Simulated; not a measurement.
# SiH₅ (doublet): one geometry, many settings at distance H1–H2 along a hydrogen transfer = 0.745 Å

What do other methods and options give for SiH₅ (doublet) at this geometry, and how long do they take?

Computed with an electronic-structure code, Gaussian basis. Level: the settings change from run to run.

6 further runs of the same task are left out: 1 for a mislabelled method, 5 that didn't finish.

## 1. The system

The geometry derives from fragments relaxed apart (PBE0/def2-TZVP) and kept rigid, so it is no stationary point. A hydrogen atom is moved between rigid fragments.

6 atoms, charge 0, spin multiplicity 2.

Atoms are counted from 1 here; the program's logs count them from 0.

Bond lengths: H1–H2 0.745 Å, Si3–H4 1.486 Å, Si3–H5 1.486 Å, Si3–H6 1.486 Å. Angles: H4–Si3–H5 111.3°, H4–Si3–H6 111.3°, H5–Si3–H6 111.3°.

Coordinates:

```xyz
6

H    -2.4285    0.0000    0.0000
H    -1.6835    0.0000    0.0000
Si    0.0895    0.0000    0.0000
H     0.5395   -1.4163    0.0000
H     0.5395    0.7081   -1.2265
H     0.5395    0.7081    1.2265
```

## 2. NEVPT4(SD)(5,3)/STO-3G

in.yaml

```yaml
crystal:
  periodic: [false, false, false]
  atoms:
    - {symbol: H, position_ang: [-2.428508, 0.000000, -0.000001]}
    - {symbol: H, position_ang: [-1.683508, 0.000000, -0.000001]}
    - {symbol: Si, position_ang: [0.089492, 0.000000, 0.000000]}
    - {symbol: H, position_ang: [0.539466, -1.416253, 0.000001]}
    - {symbol: H, position_ang: [0.539466, 0.708126, -1.226511]}
    - {symbol: H, position_ang: [0.539465, 0.708127, 1.226511]}
basis:
  gaussian: {orbitals: STO-3G}
magnetization: {spin_polarized: false, initial_magnetization: 1}
hamiltonian: {pseudopotentials: {relativity: scalar}}
correlation: {method: fic_nevpt4_sd, electrons: all, active_space: {window: {electrons: 5, orbitals: 3}}}
```

On the command line:

```bash
$ dft run in.yaml --threads 1 --pin off --events-out ev --progress --plain --max-ram 2393MiB
```

Log:

```text
Functional definition: HF
  name "HF"
  cite "Fock, Z. Phys. 61, 126 (1930) doi:10.1007/BF01340294"
  parent pbe
  exchange = exact_x
  correlation = 0
154 factors; integrals over basis functions are off by at most 2.7e-5 eV
mean field evaluation 1: about -7858.8498 eV, gradient 6.4e0 eV
mean field evaluation 2: about -7858.8676 eV, gradient 6.3e0 eV
mean field evaluation 4: about -7859.2201 eV, gradient 3.7e-1 eV
mean field evaluation 8: about -7859.2217 eV, gradient 1.6e-6 eV
mean field -7859.22171189 eV, -288.8210707401 hartree, gradient 6.8e-7 eV, S^2 0.750000; 0 other end points of the search recorded, 0 dependent functions left out
reference -7859.22171189 eV, -288.8210707401 hartree; 10, 9 occupied and 4, 5 virtual orbitals, 154 factors
state -7859.22171189 eV, -288.8210707401 hartree
state -7859.22171189 eV, -288.8210707401 hartree; corrected -7861.27674516 eV, -288.8965918197 hartree
WARN: 2 active orbitals are nearly empty or full. The corrections depend on them more than the energy does, and are more stable in an active space without them
Total energy: -7861.27674516 eV, -288.8965918197 hartree
Relativity: scalar
```

It took 0.33 s on 1 thread of Arm Neoverse V1, shared host.

From the report: 2 determinants; active occupations 2.00, 2.00, 1.00. The report marks this result as in doubt.

## 3. HF/cc-pVDZ

in.yaml, as its differences from that of step 2:

```diff
@@ -10,5 +10,5 @@
 basis:
-  gaussian: {orbitals: STO-3G}
+  gaussian: {orbitals: cc-pVDZ}
 magnetization: {spin_polarized: false, initial_magnetization: 1}
-hamiltonian: {pseudopotentials: {relativity: scalar}}
-correlation: {method: fic_nevpt4_sd, electrons: all, active_space: {window: {electrons: 5, orbitals: 3}}}
+hamiltonian: {xc: hf}
+output: {orbitals: {seedname: orbitals}}
```

Launched as before.

Log:

```text
Functional definition: HF
  name "HF"
  cite "Fock, Z. Phys. 61, 126 (1930) doi:10.1007/BF01340294"
  parent pbe
  exchange = exact_x
  correlation = 0
395 factors; integrals over basis functions are off by at most 1.1e-3 eV
mean field evaluation 1: about -7937.1785 eV, gradient 9.6e0 eV
mean field evaluation 2: about -7937.1796 eV, gradient 9.6e0 eV
mean field evaluation 4: about -7937.8296 eV, gradient 4.4e-1 eV
mean field evaluation 8: about -7937.8321 eV, gradient 3.5e-4 eV
mean field -7937.83213299 eV, -291.7099504317 hartree, gradient 9.9e-6 eV, S^2 0.750000; 0 other end points of the search recorded, 0 dependent functions left out
reference -7937.83213299 eV, -291.7099504317 hartree; 10, 9 occupied and 33, 34 virtual orbitals, 395 factors
Total energy: -7937.83213299 eV, -291.7099504317 hartree
```

It took 0.21 s on 1 thread of Arm Neoverse V1, shared host.

## 4. NEVPT2(7,4)/cc-pVDZ

in.yaml, as its differences from that of step 3:

```diff
@@ -12,3 +12,2 @@
 magnetization: {spin_polarized: false, initial_magnetization: 1}
-hamiltonian: {xc: hf}
-output: {orbitals: {seedname: orbitals}}
+correlation: {method: sc_nevpt2, electrons: outside_noble_gas, active_space: {window: {electrons: 7, orbitals: 4}}}
```

Same command.

Log:

```text
Functional definition: HF
  name "HF"
  cite "Fock, Z. Phys. 61, 126 (1930) doi:10.1007/BF01340294"
  parent pbe
  exchange = exact_x
  correlation = 0
395 factors; integrals over basis functions are off by at most 1.1e-3 eV
mean field evaluation 1: about -7937.1785 eV, gradient 9.6e0 eV
mean field evaluation 2: about -7937.1796 eV, gradient 9.6e0 eV
mean field evaluation 4: about -7937.8296 eV, gradient 4.4e-1 eV
mean field evaluation 8: about -7937.8321 eV, gradient 3.5e-4 eV
mean field -7937.83213299 eV, -291.7099504317 hartree, gradient 2.6e-6 eV, S^2 0.750000; 0 other end points of the search recorded, 0 dependent functions left out
reference -7937.83213299 eV, -291.7099504317 hartree; 10, 9 occupied and 33, 34 virtual orbitals, 395 factors
state -7937.83213299 eV, -291.7099504317 hartree
state -7937.83213299 eV, -291.7099504317 hartree; corrected -7941.15675276 eV, -291.8321279547 hartree
WARN: 3 active orbitals are nearly empty or full. The corrections depend on them more than the energy does, and are more stable in an active space without them
Total energy: -7941.15675276 eV, -291.8321279547 hartree
```

It took 0.39 s on 1 thread of Arm Neoverse V1, shared host.

From the report: 3 determinants; active occupations 2.00, 2.00, 2.00, 1.00. The report marks this result as in doubt.

## 5. CCSDT on ROHF/6-31G

in.yaml, as its differences from that of step 4:

```diff
@@ -10,4 +10,5 @@
 basis:
-  gaussian: {orbitals: cc-pVDZ}
+  gaussian: {orbitals: 6-31G}
 magnetization: {spin_polarized: false, initial_magnetization: 1}
-correlation: {method: sc_nevpt2, electrons: outside_noble_gas, active_space: {window: {electrons: 7, orbitals: 4}}}
+correlation: {method: ccsdt, electrons: outside_noble_gas}
+scf: {lower_state_search: off}
```

Same command.

Log, cut to the lines that bear on the results:

```text
Functional definition: HF
  name "HF"
  cite "Fock, Z. Phys. 61, 126 (1930) doi:10.1007/BF01340294"
  parent pbe
[...]
508 factors; integrals over basis functions are off by at most 6.7e-8 eV
[...]
mean field -7936.20468305 eV, -291.6501427492 hartree, gradient 6.7e-6 eV, S^2 0.750000; 0 other end points of the search recorded, 0 dependent functions left out
5 core orbitals not correlated: weight in the atoms' cores, before any rotation towards them, 1.000 or more for the frozen orbitals, at most 0.000 for the correlated occupied ones
reference -7936.20468305 eV, -291.6501427492 hartree; 5, 4 occupied and 13, 14 virtual orbitals, 508 factors
second order -1.87998926 eV of doubles, -0.05625617 eV of singles
cycle   1  -2.43265147 eV  change   -4.9e-1 eV  update   5.9e-2
[...]
cycle  12  -2.71606183 eV  change   -1.9e-7 eV  update   6.4e-7
Total energy: -7938.92074488 eV, -291.7499561806 hartree
Checks for a lower state left out: stability, starts, cluster_reference, orbital_swaps, neighbouring_geometries, increment
```

Run time: 1.1 s. Hardware: 1 thread of Arm Neoverse V1, shared host.

From the report: correlation -2.7161 eV; T1 0.018; largest double amplitude 0.04.

## 6. CCSD on UHF/def2-mTZVP

in.yaml, as its differences from that of step 5:

```diff
@@ -10,5 +10,5 @@
 basis:
-  gaussian: {orbitals: 6-31G}
-magnetization: {spin_polarized: false, initial_magnetization: 1}
-correlation: {method: ccsdt, electrons: outside_noble_gas}
-scf: {lower_state_search: off}
+  gaussian: {orbitals: def2-mTZVP}
+magnetization: {spin_polarized: true, initial_magnetization: 1}
+correlation: {method: ccsd, electrons: outside_noble_gas, diis_vectors: 12}
+output: {forces: true}
```

Same command.

Log, cut to the lines that bear on the results:

```text
Functional definition: HF
  name "HF"
  cite "Fock, Z. Phys. 61, 126 (1930) doi:10.1007/BF01340294"
  parent pbe
[...]
366 factors; integrals over basis functions are off by at most 1.2e-3 eV
[...]
mean field -7937.94244214 eV, -291.7140042180 hartree, gradient 3.7e-6 eV, S^2 0.766704; 0 other end points of the search recorded, 0 dependent functions left out
5 core orbitals not correlated: weight in the atoms' cores, before any rotation towards them, 1.000 or more for the frozen orbitals, at most 0.000 for the correlated occupied ones
reference -7937.94244214 eV, -291.7140042180 hartree; 5, 4 occupied and 27, 28 virtual orbitals, 366 factors
second order -2.46154578 eV of doubles, -0.00000000 eV of singles
cycle   1  -2.97811731 eV  change   -5.2e-1 eV  update   6.0e-2
[...]
cycle  10  -3.24833981 eV  change   -1.9e-6 eV  update   2.6e-6
[...]
Total energy: -7941.19078195 eV, -291.8333785041 hartree
Atom 0 at    -2.428508     0.000000    -0.000001 Å, force    -2.437813     0.000000    -0.000001 eV/Å
Atom 1 at    -1.683508     0.000000    -0.000001 Å, force     0.510104    -0.000000     0.000000 eV/Å
Atom 2 at     0.089492     0.000000     0.000000 Å, force     1.714019    -0.000004     0.000001 eV/Å
Atom 3 at     0.539466    -1.416253     0.000001 Å, force     0.071229    -0.034129     0.000000 eV/Å
Atom 4 at     0.539466     0.708126    -1.226511 Å, force     0.071230     0.017066    -0.029560 eV/Å
Atom 5 at     0.539465     0.708127     1.226511 Å, force     0.071230     0.017066     0.029560 eV/Å
Dipole moment:    -0.071821     0.000000    -0.000000 e Å
```

Run time: 1.1 s. Hardware: 1 thread of Arm Neoverse V1, shared host.

From the report: ⟨S²⟩ of the determinant 0.767 (pure doublet: 0.75); correlation -3.2483 eV; T1 0.015; largest double amplitude 0.03.

## 7. CCSD(T) on UHF/cc-pVDZ

in.yaml, as its differences from that of step 6:

```diff
@@ -10,5 +10,6 @@
 basis:
-  gaussian: {orbitals: def2-mTZVP}
+  gaussian: {orbitals: cc-pVDZ}
 magnetization: {spin_polarized: true, initial_magnetization: 1}
-correlation: {method: ccsd, electrons: outside_noble_gas, diis_vectors: 12}
+correlation: {method: ccsd_t, electrons: outside_noble_gas}
+scf: {lower_state_search: off}
 output: {forces: true}
```

The command is unchanged.

Log, cut to the lines that bear on the results:

```text
Functional definition: HF
  name "HF"
  cite "Fock, Z. Phys. 61, 126 (1930) doi:10.1007/BF01340294"
  parent pbe
[...]
395 factors; integrals over basis functions are off by at most 1.1e-3 eV
[...]
mean field -7937.95647751 eV, -291.7145200083 hartree, gradient 2.7e-6 eV, S^2 0.765428; 0 other end points of the search recorded, 0 dependent functions left out
5 core orbitals not correlated: weight in the atoms' cores, before any rotation towards them, 1.000 or more for the frozen orbitals, at most 0.000 for the correlated occupied ones
reference -7937.95647751 eV, -291.7145200083 hartree; 5, 4 occupied and 33, 34 virtual orbitals, 395 factors
second order -3.48769341 eV of doubles, -0.00000000 eV of singles
cycle   1  -4.17577899 eV  change   -6.9e-1 eV  update   5.9e-2
[...]
cycle  10  -4.43956658 eV  change   -3.1e-6 eV  update   2.1e-6
perturbative correction -0.07878358 eV, -0.0028952431 hartree
[...]
Total energy: -7942.47482766 eV, -291.8805663138 hartree
Atom 0 at    -2.428508     0.000000    -0.000001 Å, force    -2.997893     0.000000    -0.000001 eV/Å
Atom 1 at    -1.683508     0.000000    -0.000001 Å, force     1.128424    -0.000000     0.000001 eV/Å
Atom 2 at     0.089492     0.000000     0.000000 Å, force     1.604856    -0.000004     0.000001 eV/Å
Atom 3 at     0.539466    -1.416253     0.000001 Å, force     0.088204    -0.117266     0.000000 eV/Å
Atom 4 at     0.539466     0.708126    -1.226511 Å, force     0.088205     0.058635    -0.101558 eV/Å
Atom 5 at     0.539465     0.708127     1.226511 Å, force     0.088205     0.058635     0.101558 eV/Å
Dipole moment:    -0.057560     0.000000    -0.000000 e Å
Checks for a lower state left out: starts, cluster_reference, orbital_swaps, neighbouring_geometries, increment
```

Wall time 1.9 s (1 thread of Arm Neoverse V1, shared host).

From the report: ⟨S²⟩ of the determinant 0.765 (pure doublet: 0.75); correlation -4.5184 eV; T1 0.013; largest double amplitude 0.03.

## 8. NEVPT4(SD)(1,8)/6-31G*

in.yaml, as its differences from that of step 7:

```diff
@@ -10,6 +10,5 @@
 basis:
-  gaussian: {orbitals: cc-pVDZ}
-magnetization: {spin_polarized: true, initial_magnetization: 1}
-correlation: {method: ccsd_t, electrons: outside_noble_gas}
+  gaussian: {orbitals: "6-31G*"}
+magnetization: {spin_polarized: false, initial_magnetization: 1}
+correlation: {method: fic_nevpt4_sd, electrons: valence, active_space: {window: {electrons: 1, orbitals: 8}, states: [{multiplicity: 2, weights: [1, 1]}], root: 1}}
 scf: {lower_state_search: off}
-output: {forces: true}
```

Same command.

Log, cut to the lines that bear on the results:

```text
Functional definition: HF
  name "HF"
  cite "Fock, Z. Phys. 61, 126 (1930) doi:10.1007/BF01340294"
  parent pbe
[...]
566 factors; integrals over basis functions are off by at most 6.7e-8 eV
[...]
mean field -7937.26858735 eV, -291.6892405112 hartree, gradient 2.5e-6 eV, S^2 0.750000; 0 other end points of the search recorded, 0 dependent functions left out
reference -7937.26858735 eV, -291.6892405112 hartree; 10, 9 occupied and 19, 20 virtual orbitals, 566 factors
state -7937.19455923 eV, -291.6865200279 hartree
state -7932.09877062 eV, -291.4992532507 hartree
state -7937.19455923 eV, -291.6865200279 hartree; corrected -7940.56059141 eV, -291.8102194292 hartree
state -7932.09877062 eV, -291.4992532507 hartree; corrected -7935.48449499 eV, -291.6236763264 hartree
WARN: 6 active orbitals are nearly empty or full. The corrections depend on them more than the energy does, and are more stable in an active space without them
Total energy: -7935.48449499 eV, -291.6236763264 hartree
Checks for a lower state left out: stability, starts, cluster_reference, orbital_swaps, neighbouring_geometries, increment
```

It took 1.5 s on 1 thread of Arm Neoverse V1, shared host.

From the report: 6 determinants; active occupations (of the averaged states) 0.50, 0.50, 0.00, 0.00, 0.00, 0.00, 0.00, 0.00. The report marks this result as in doubt.

## 9. CCSDTQ on UHF/STO-3G

in.yaml

```yaml
crystal:
  periodic: [false, false, false]
  atoms:
    - {symbol: H, position_ang: [-2.428508, 0.000000, -0.000001]}
    - {symbol: H, position_ang: [-1.683508, 0.000000, -0.000001]}
    - {symbol: Si, position_ang: [0.089492, 0.000000, 0.000000]}
    - {symbol: H, position_ang: [0.539466, -1.416253, 0.000001]}
    - {symbol: H, position_ang: [0.539466, 0.708126, -1.226511]}
    - {symbol: H, position_ang: [0.539465, 0.708127, 1.226511]}
basis:
  gaussian: {orbitals: STO-3G, point_charges: [{charge: -1.00, position_ang: [4.822, 0.156, -0.953]}]}
magnetization: {spin_polarized: true, initial_magnetization: 1}
correlation: {method: ccsdtq, electrons: outside_noble_gas}
```

Launched as before.

Log, cut to the lines that bear on the results:

```text
Functional definition: HF
  name "HF"
  cite "Fock, Z. Phys. 61, 126 (1930) doi:10.1007/BF01340294"
  parent pbe
[...]
220 factors; integrals over basis functions are off by at most 2.7e-8 eV
[...]
mean field -7846.73908548 eV, -288.3623426807 hartree, gradient 1.3e-6 eV, S^2 0.760585; 0 other end points of the search recorded, 0 dependent functions left out
5 core orbitals not correlated: weight in the atoms' cores, before any rotation towards them, 1.000 or more for the frozen orbitals, at most 0.000 for the correlated occupied ones
reference -7846.73908548 eV, -288.3623426807 hartree; 5, 4 occupied and 4, 5 virtual orbitals, 220 factors
second order -1.30475003 eV of doubles, -0.00000000 eV of singles
cycle   1  -1.74884203 eV  change   -4.4e-1 eV  update   5.6e-2
[...]
cycle  11  -2.03356376 eV  change   -4.7e-7 eV  update   4.9e-7
Total energy: -7848.77264924 eV, -288.4370747705 hartree
```

Wall time 4.1 s (1 thread of Arm Neoverse V1, shared host).

From the report: ⟨S²⟩ of the determinant 0.761 (pure doublet: 0.75); correlation -2.0336 eV; T1 0.005; largest double amplitude 0.07.

## 10. All runs side by side

Where basis and cores are those of an earlier UCCSDT(Q)/cc-pVDZ run (-7942.4971 eV), and the state is the same kind, the miss against it is given. † marks a result that the program doubts.

```csv
level,correlated,functions,energy (eV),from UCCSDT(Q) (meV),time
"NEVPT4(SD)(5,3)/STO-3G (relativity set) †",all,14,-7861.2767,,0.33 s
HF/cc-pVDZ,,43,-7937.8321,4664.9,0.21 s
"NEVPT2(7,4)/cc-pVDZ †",outside noble gas,43,-7941.1568,1340.3,0.39 s
CCSDT on ROHF/6-31G,outside noble gas,23,-7938.9207,,1.1 s
CCSD on UHF/def2-mTZVP,outside noble gas,37,-7941.1908,,1.1 s
CCSD(T) on UHF/cc-pVDZ,outside noble gas,43,-7942.4748,22.3,1.9 s
"NEVPT4(SD)(1,8)/6-31G* (excited root 1 of an average) †",valence,29,-7935.4845,,1.5 s
CCSDTQ on UHF/STO-3G (beside a point charge),outside noble gas,14,-7848.7726,,4.1 s
```

## 11. Outcome

| quantity | value |
| --- | --- |
| runs | 8 |
| quickest | HF/cc-pVDZ, 0.21 s |
| slowest | CCSDTQ on UHF/STO-3G (beside a point charge), 4.1 s |

Total energies in different bases, with other cores or another treatment of relativity can't be set against each other. CCSDTQ on UHF/STO-3G (beside a point charge) took 20 times as long as HF/cc-pVDZ; the jobs differ in more than the method. Among the correlated runs with a miss given, it spans +22 to +1340 meV. Hartree-Fock, CASSCF and CASCI lack dynamic correlation by design.
